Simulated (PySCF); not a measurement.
Molecule: SMILES Cl/C=C\Cl, C2H2Cl2.

Geometry (Å), atoms numbered from 1 in this order:
```xyz
6

Cl    1.289    0.989   -1.279
C     0.479   -0.267   -0.444
C    -0.483   -0.075    0.461
Cl   -1.068    1.460    0.941
H     0.803   -1.278   -0.701
H    -0.957   -0.926    0.953
```

Spin–spin couplings on one PBE0-D3(BJ)/def2-SVP geometry, PySCF, gas phase, non-relativistic, equivalent pairs averaged; isotopes 13C, 1H; functional B3LYP.

Reference values (Hz): 1J(C2,H5) = 197.3 (measured; liquid or solution (compiled); T. W. Keal, PhD thesis, Durham 2005 (values of Maximoff, Peralta, Barone, Scuseria 2005)).

How do the couplings (Hz) change with the basis set? Times are CPU seconds on 1 thread of an Arm Neoverse V1, shared host. Far from the basis limit: pcJ-0, 6-31G*, def2-TZVP, cc-pVTZ.

Results:


```
    basis set  functions  1J(C2,H5)  abs. error  core-s
        pcJ-0         66      183.7        13.6     4.2
       6-31G*         68      200.9         3.6       4
        pcJ-1        136      208.2        10.9     9.2
    def2-TZVP        148      198.1         0.8      12
      cc-pVTZ        156      188.0         9.3      12
        pcJ-2        258      208.8        11.5      29
aug-cc-pVTZ-J        268      211.1        13.8      29
```

Errors compare magnitudes, without vibrational corrections. Closest: def2-TZVP; furthest: aug-cc-pVTZ-J.

The Fermi-contact term samples the wavefunction at the nucleus, which is why sets with added tight s functions (names with J) are made for couplings. Agreement of an ordinary basis with the reference is then largely a cancellation of errors.
